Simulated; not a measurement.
# Li²⁺ in 1s1: an all-electron calculation

What are the levels of the lithium ion Li2+, how large are its shells, and how does its energy divide?

Method: non-relativistic Kohn-Sham, BLYP, spin-polarised, spherical densities, point nucleus; open shells are filled with parallel spins first. Code: a radial shooting solver on a logarithmic mesh, Libxc functionals.

## Step 1: The atom as given

| Quantity | Value |
| --- | --- |
| element | lithium (Z = 3) |
| charge | +2 |
| electrons | 1 |
| configuration | 1s1 |

The outer shells:

Li²⁺
```
1s [↑ ]
```

In the logs a row gives level, spin channel, occupation and eigenvalue; Etot, Ekin, Encl (electron-nucleus), Eh (Hartree) and Exc are energies, all in hartree; err is the last residual, it the number of iterations.

## Step 2: The run

Input:

```text
Z 3
configuration 1s1
relativity non-relativistic
functional b88,lyp
spin polarised
nucleus point
```

Output:

```text
1s      1   1.0000          -3.80710875
Etot -4.492375397391765
Ekin 4.492375397114685
Encl -8.991744094182499
Eh 0.9326508394324775
Exc -0.9256575397564288
err 5.139631375998754e-10
it 12
```

## Step 3: Orbitals and density

Radial moments (bohr):

```
level  occupation  energy (eV)     <r>  outermost maximum (interpolated)  90 % within  nodes
1s up           1      -103.60  0.5039                             0.331        0.898      0
```

The radial density on a logarithmic grid:

```
r (bohr)  4πr²ρ (e/bohr)
  0.0195         0.03727
  0.0245         0.05661
  0.0308         0.08660
  0.0386          0.1293
  0.0486          0.1934
  0.0609          0.2810
  0.0768          0.4056
  0.0960          0.5645
   0.120          0.7627
   0.152           1.002
   0.190           1.244
   0.239           1.465
   0.299           1.594
   0.377           1.582
   0.472           1.402
   0.590           1.081
   0.744          0.6873
   0.931          0.3565
    1.17          0.1361
    1.47         0.03826
    1.85        0.006622
```

Slater integrals of the outer shells (eV):

```
integral  shells   value
      F0  1s, 1s  50.757
```

X-ray form factor f at sin θ/λ (1/Å): 0.05: 0.99, 0.15: 0.95, 0.25: 0.86, 0.4: 0.69, 0.6: 0.48, 1: 0.20, 1.5: 0.07.

## Step 4: Results

```
                        quantity                    value
                    total energy         -4.49238 hartree
exchange-correlation share of it                  20.61 %
                            −T/E                   1.0000
          highest occupied level        1s up, -103.60 eV
    most extended occupied level  1s up, <r> = 0.504 bohr
 radius at density 0.001 e/bohr³                1.53 bohr
    maxima of the radial density                        1
         ionisation energy, NIST       122.45 (theory) eV
```

**Reading.** 1 principal shells are occupied and 1 maxima appear in the radial density. −T/E = 1.0000, near the virial value of 1. Minus the highest eigenvalue, 103.60 eV, is 85 % of the tabulated ionisation energy (122.45 eV); the potential of a semilocal functional falls off too fast, so its top eigenvalue is too shallow. 

Timing: the run behind this took 0.03 s of wall time on one thread (processor not recorded).
